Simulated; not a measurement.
PdS in space group P4_2/m (No. 84; Pd on 4j, Pd on 2e, Pd on 2c, S on 8k), PBE in a plane-wave PAW code, all energies at zero smearing, with the estimated change up to a 700 eV cutoff added, with one set of potentials and settings (totals compare only within such a set). Cell of 16 atoms (8 Pd, 8 S): -63005.389 eV.

```csv
element,reference phase,E (eV/atom)
Pd,"Fm-3m, 1 atoms in the cell",-6972.8544
S,"Fddd, 32 atoms in the cell",-902.0599
```

Formation energy per atom, worked out: (-63005.389 − 8×(-6972.8544) − 8×(-902.0599))/16 = -0.380 eV/atom (-37 kJ per mol of atoms), at 0 K, without zero-point energy or fitted corrections.

Measured, for comparison: ΔH_f (eV/atom) -0.37 [room temperature; 298 K; as given in Amanda Wang, Ryan Kingsbury, Matthew McDermott et al., Scientific Reports (2021), doi:10.1038/s41598-021-94550-5] against -0.38. The calculation is for a static lattice.

The workflow started from a Materials Project entry (that database holds measured and hypothetical structures alike); the Crystallography Open Database files this formula in space group No. 84, but the cells were not matched. Its standing as an ambient phase is unchecked. The cell was relaxed with PBE under the symmetry of its start; its stability against distortions is not shown here. No spin polarisation was allowed. The references are the lowest solids computed at this level, not always the standard phases.

Potentials: the later of the program's two PAW sets.
